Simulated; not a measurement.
# AlH2+ (triplet): correlated methods under varied settings at distance Al1–H2 = 1.887 Å, part 2 of 2

Gaussian basis; the settings change from run to run.

## Step 6: BCCD on UHF/def2-mTZVP

File in.yaml:

```yaml
crystal:
  periodic: [false, false, false]
  atoms:
    - {symbol: Al, position_ang: [0.000000, -0.002992, -0.106980]}
    - {symbol: H, position_ang: [0.000000, 0.982664, 1.502135]}
    - {symbol: H, position_ang: [0.000000, -0.902571, 1.361611]}
basis:
  gaussian: {orbitals: def2-mTZVP}
total_charge: 1
magnetization: {spin_polarized: true, initial_magnetization: 2}
correlation: {method: bccd, electrons: valence, diis_vectors: 4}
output: {forces: true}
```

Launch:

```
dft run in.yaml --threads 1 --pin off --events-out ev --progress --plain --max-ram 2393MiB
```

Log:

```text
Functional definition: HF
  name "HF"
  cite "Fock, Z. Phys. 61, 126 (1930) doi:10.1007/BF01340294"
  parent pbe
  exchange = exact_x
  correlation = 0
266 factors; integrals over basis functions are off by at most 5.2e-4 eV
mean field evaluation 1: about -6603.1145 eV, gradient 6.1e0 eV
mean field evaluation 2: about -6603.1154 eV, gradient 6.1e0 eV
mean field evaluation 4: about -6603.7353 eV, gradient 9.1e-1 eV
mean field evaluation 8: about -6603.7593 eV, gradient 9.2e-4 eV
mean field evaluation 16: about -6603.7345 eV, gradient 9.1e-1 eV
mean field -6603.75896248 eV, -242.6836656826 hartree, gradient 2.5e-6 eV, S^2 2.046099; 0 other end points of the search recorded, 0 dependent functions left out
5 core orbitals not correlated: weight in the atoms' cores, before any rotation towards them, 1.000 or more for the frozen orbitals, at most 0.000 for the correlated occupied ones
reference -6603.75896248 eV, -242.6836656826 hartree; 3, 1 occupied and 20, 22 virtual orbitals, 266 factors
second order -0.66561964 eV of doubles, -0.00000000 eV of singles
cycle   1  -0.88459126 eV  change   -2.2e-1 eV  update   5.5e-2
cycle   2  -1.07228918 eV  change   -1.9e-1 eV  update   3.2e-2
cycle   3  -1.08251158 eV  change   -1.0e-2 eV  update   1.1e-2
cycle   4  -1.09093256 eV  change   -8.4e-3 eV  update   3.8e-3
cycle   5  -1.08624974 eV  change    4.7e-3 eV  update   1.7e-3
cycle   6  -1.08839787 eV  change   -2.1e-3 eV  update   7.8e-4
cycle   7  -1.08821449 eV  change    1.8e-4 eV  update   2.6e-4
cycle   8  -1.08814419 eV  change    7.0e-5 eV  update   1.1e-4
cycle   9  -1.08811730 eV  change    2.7e-5 eV  update   4.6e-5
cycle  10  -1.08813107 eV  change   -1.4e-5 eV  update   2.2e-5
cycle  11  -1.08813934 eV  change   -8.3e-6 eV  update   9.2e-6
cycle  12  -1.08814172 eV  change   -2.4e-6 eV  update   4.4e-6
cycle  13  -1.08814033 eV  change    1.4e-6 eV  update   2.3e-6
cycle  14  -1.08813982 eV  change    5.1e-7 eV  update   1.1e-6
the calculation of the forces begins
Total energy: -6604.84710230 eV, -242.7236540835 hartree
Atom 0 at     0.000000    -0.002992    -0.106980 Å, force    -0.000000     0.130687     0.497989 eV/Å
Atom 1 at     0.000000     0.982664     1.502135 Å, force    -0.000000     0.083871    -0.333179 eV/Å
Atom 2 at     0.000000    -0.902571     1.361611 Å, force    -0.000000    -0.214558    -0.164810 eV/Å
Dipole moment:     0.000000     0.021730    -0.069964 e Å
```

Wall time 0.96 s (1 thread of Intel Xeon Platinum 8259CL at 2.50GHz, shared host).

From the report: ⟨S²⟩ of the determinant 2.046 (pure triplet: 2.00); correlation -1.0881 eV; largest double amplitude 0.10.

## Step 7: CASSCF(4,8)/cc-pVDZ

File in.yaml:

```yaml
crystal:
  periodic: [false, false, false]
  atoms:
    - {symbol: Al, position_ang: [0.000000, -0.002992, -0.106980]}
    - {symbol: H, position_ang: [0.000000, 0.982664, 1.502135]}
    - {symbol: H, position_ang: [0.000000, -0.902571, 1.361611]}
basis:
  gaussian: {orbitals: cc-pVDZ}
total_charge: 1
magnetization: {spin_polarized: false, initial_magnetization: 2}
hamiltonian: {pseudopotentials: {relativity: none}}
correlation: {active_space: {window: {electrons: 4, orbitals: 8}}}
```

The command is unchanged.

Log:

```text
Functional definition: HF
  name "HF"
  cite "Fock, Z. Phys. 61, 126 (1930) doi:10.1007/BF01340294"
  parent pbe
  exchange = exact_x
  correlation = 0
267 factors; integrals over basis functions are off by at most 1.2e-3 eV
mean field evaluation 1: about -6603.1766 eV, gradient 4.6e0 eV
mean field evaluation 2: about -6603.1788 eV, gradient 4.6e0 eV
mean field evaluation 4: about -6603.5261 eV, gradient 6.6e-1 eV
mean field evaluation 8: about -6603.5612 eV, gradient 4.8e-2 eV
mean field -6603.56127922 eV, -242.6764009568 hartree, gradient 1.9e-6 eV, S^2 2.000000; 0 other end points of the search recorded, 0 dependent functions left out
reference -6603.56127922 eV, -242.6764009568 hartree; 8, 6 occupied and 20, 22 virtual orbitals, 267 factors
state -6604.84391415 eV, -242.7235369209 hartree
Total energy: -6604.84391415 eV, -242.7235369209 hartree
```

Run time: 1.3 s. Hardware: 1 thread of Intel Xeon Platinum 8259CL at 2.50GHz, shared host.

From the report: 784 determinants; active occupations 1.93, 1.00, 0.99, 0.03, 0.03, 0.02, 0.00, 0.00.

## Step 8: FCI/STO-3G

File in.yaml:

```yaml
crystal:
  periodic: [false, false, false]
  atoms:
    - {symbol: Al, position_ang: [0.000000, -0.002992, -0.106980]}
    - {symbol: H, position_ang: [0.000000, 0.982664, 1.502135]}
    - {symbol: H, position_ang: [0.000000, -0.902571, 1.361611]}
basis:
  gaussian: {orbitals: STO-3G}
total_charge: 1
magnetization: {spin_polarized: false, initial_magnetization: 2}
correlation: {method: fci, electrons: outside_noble_gas}
scf: {lower_state_search: off}
output: {forces: true}
```

Launched as before.

Log:

```text
Functional definition: HF
  name "HF"
  cite "Fock, Z. Phys. 61, 126 (1930) doi:10.1007/BF01340294"
  parent pbe
  exchange = exact_x
  correlation = 0
these checks for a lower state are left out or cut short: starts, cluster_reference, orbital_swaps, neighbouring_geometries, increment
162 factors; integrals over basis functions are off by at most 2.3e-8 eV
mean field evaluation 1: about -6525.5759 eV, gradient 5.4e0 eV
mean field evaluation 2: about -6525.5905 eV, gradient 5.4e0 eV
mean field evaluation 4: about -6525.9100 eV, gradient 6.1e-1 eV
mean field evaluation 8: about -6525.9371 eV, gradient 1.2e-2 eV
mean field -6525.93712131 eV, -239.8237657690 hartree, gradient 4.0e-7 eV, S^2 2.000000; 0 other end points of the search recorded, 0 dependent functions left out
5 core orbitals not correlated: weight in the atoms' cores, before any rotation towards them, 1.000 or more for the frozen orbitals, at most 0.000 for the correlated occupied ones
reference -6525.93712131 eV, -239.8237657690 hartree; 3, 1 occupied and 3, 5 virtual orbitals, 162 factors
state -6527.30919557 eV, -239.8741885680 hartree
the calculation of the forces begins
Total energy: -6527.30919557 eV, -239.8741885680 hartree
Atom 0 at     0.000000    -0.002992    -0.106980 Å, force     0.000000    -0.028204     1.423261 eV/Å
Atom 1 at     0.000000     0.982664     1.502135 Å, force    -0.000000     0.173496    -0.644236 eV/Å
Atom 2 at     0.000000    -0.902571     1.361611 Å, force    -0.000000    -0.145292    -0.779026 eV/Å
Dipole moment:    -0.000000     0.030891    -0.170747 e Å
Checks for a lower state left out: starts, cluster_reference, orbital_swaps, neighbouring_geometries, increment
```

Wall time 0.15 s (1 thread of Intel Xeon Platinum 8259CL at 2.50GHz, shared host).

From the report: 125 determinants, symmetry A'.

## Step 9: CASCI(4,8)/def2-SVP

File in.yaml:

```yaml
crystal:
  periodic: [false, false, false]
  atoms:
    - {symbol: Al, position_ang: [0.000000, -0.002992, -0.106980]}
    - {symbol: H, position_ang: [0.000000, 0.982664, 1.502135]}
    - {symbol: H, position_ang: [0.000000, -0.902571, 1.361611]}
basis:
  gaussian: {orbitals: def2-SVP}
total_charge: 1
magnetization: {spin_polarized: false, initial_magnetization: 2}
correlation: {active_space: {window: {electrons: 4, orbitals: 8}, fixed_orbitals: true}}
```

Same command.

Log:

```text
Functional definition: HF
  name "HF"
  cite "Fock, Z. Phys. 61, 126 (1930) doi:10.1007/BF01340294"
  parent pbe
  exchange = exact_x
  correlation = 0
263 factors; integrals over basis functions are off by at most 1.4e-3 eV
mean field evaluation 1: about -6600.9648 eV, gradient 4.8e0 eV
mean field evaluation 2: about -6600.9681 eV, gradient 4.8e0 eV
mean field evaluation 4: about -6601.3066 eV, gradient 6.5e-1 eV
mean field evaluation 8: about -6601.3403 eV, gradient 1.0e-1 eV
mean field -6601.34083377 eV, -242.5948010916 hartree, gradient 5.0e-6 eV, S^2 2.000000; 0 other end points of the search recorded, 0 dependent functions left out
reference -6601.34083377 eV, -242.5948010916 hartree; 8, 6 occupied and 20, 22 virtual orbitals, 263 factors
state -6601.92714195 eV, -242.6163475199 hartree
Total energy: -6601.92714195 eV, -242.6163475199 hartree
```

Run time: 0.18 s. Hardware: 1 thread of Intel Xeon Platinum 8259CL at 2.50GHz, shared host.

From the report: 490 determinants; active occupations 1.96, 1.00, 0.99, 0.02, 0.02, 0.01, 0.00, 0.00.

## Step 10: CCSD(T) on UHF/cc-pVTZ-DK

File in.yaml:

```yaml
crystal:
  periodic: [false, false, false]
  atoms:
    - {symbol: Al, position_ang: [0.000000, -0.002992, -0.106980]}
    - {symbol: H, position_ang: [0.000000, 0.982664, 1.502135]}
    - {symbol: H, position_ang: [0.000000, -0.902571, 1.361611]}
basis:
  gaussian: {orbitals: cc-pVTZ-DK}
total_charge: 1
magnetization: {spin_polarized: true, initial_magnetization: 2}
correlation: {method: ccsd_t, electrons: valence}
scf: {lower_state_search: light}
```

Launched as before.

Log:

```text
Functional definition: HF
  name "HF"
  cite "Fock, Z. Phys. 61, 126 (1930) doi:10.1007/BF01340294"
  parent pbe
  exchange = exact_x
  correlation = 0
367 factors; integrals over basis functions are off by at most 9.2e-4 eV
mean field evaluation 1: about -6615.2372 eV, gradient 6.5e0 eV
mean field evaluation 2: about -6615.2396 eV, gradient 6.5e0 eV
mean field evaluation 4: about -6615.9148 eV, gradient 9.6e-1 eV
mean field evaluation 8: about -6615.9399 eV, gradient 7.3e-3 eV
mean field evaluation 16: about -6615.9347 eV, gradient 2.6e-1 eV
mean field -6615.93986660 eV, -243.1313056523 hartree, gradient 2.3e-6 eV, S^2 2.043468; 0 other end points of the search recorded, 0 dependent functions left out
5 core orbitals not correlated: weight in the atoms' cores, before any rotation towards them, 1.000 or more for the frozen orbitals, at most 0.000 for the correlated occupied ones
reference -6615.93986660 eV, -243.1313056523 hartree; 3, 1 occupied and 54, 56 virtual orbitals, 367 factors
second order -1.09976247 eV of doubles, -0.00000000 eV of singles
cycle   1  -1.34769200 eV  change   -2.5e-1 eV  update   5.5e-2
cycle   2  -1.52949602 eV  change   -1.8e-1 eV  update   3.0e-2
cycle   3  -1.54717719 eV  change   -1.8e-2 eV  update   1.0e-2
cycle   4  -1.55289228 eV  change   -5.7e-3 eV  update   3.5e-3
cycle   5  -1.55320288 eV  change   -3.1e-4 eV  update   1.6e-3
cycle   6  -1.55320721 eV  change   -4.3e-6 eV  update   6.8e-4
cycle   7  -1.55348507 eV  change   -2.8e-4 eV  update   2.3e-4
cycle   8  -1.55339337 eV  change    9.2e-5 eV  update   7.2e-5
cycle   9  -1.55339189 eV  change    1.5e-6 eV  update   2.9e-5
cycle  10  -1.55340474 eV  change   -1.3e-5 eV  update   1.1e-5
cycle  11  -1.55340753 eV  change   -2.8e-6 eV  update   4.2e-6
perturbative correction -0.03322108 eV, -0.0012208522 hartree
Total energy: -6617.52649521 eV, -243.1896131785 hartree
Relativity: scalar
```

Wall time 1.3 s (1 thread of Intel Xeon Platinum 8259CL at 2.50GHz, shared host).

From the report: ⟨S²⟩ of the determinant 2.043 (pure triplet: 2.00); correlation -1.5866 eV; T1 0.029; largest double amplitude 0.08.

## Step 11: All runs side by side

Where basis and cores are those of an earlier FCI/cc-pVTZ run (-6605.6997 eV), and the state is the same kind, the miss against it is given.

```tsv
level	correlated	functions	energy (eV)	from FCI (meV)	time
CASCI(2,7)/6-31G* (mean of several states)		23	-6599.6267		0.24 s
BCCD/6-31++G** (on PBE orbitals)	outside noble gas	35	-6604.5987		1.4 s
BCCD(T) on UHF/cc-pVTZ	outside noble gas	62	-6605.6868	13.0	1.8 s
CISDTQ/STO-3G	outside noble gas	11	-6527.3092		0.12 s
BCCD on UHF/def2-mTZVP	valence	28	-6604.8471		0.96 s
CASSCF(4,8)/cc-pVDZ		28	-6604.8439		1.3 s
FCI/STO-3G	outside noble gas	11	-6527.3092		0.15 s
CASCI(4,8)/def2-SVP		28	-6601.9271		0.18 s
CCSD(T) on UHF/cc-pVTZ-DK	valence	62	-6617.5265		1.3 s
```

## Step 12: Summary of results

This closing draws on all 2 parts.

| quantity | value |
| --- | --- |
| runs | 9 |
| quickest | CISDTQ/STO-3G, 0.12 s |
| slowest | BCCD(T) on UHF/cc-pVTZ, 1.8 s |

**Reading.** Total energies in different bases, with other cores or another treatment of relativity can't be set against each other. BCCD(T) on UHF/cc-pVTZ took 15 times as long as CISDTQ/STO-3G; the jobs differ in more than the method.
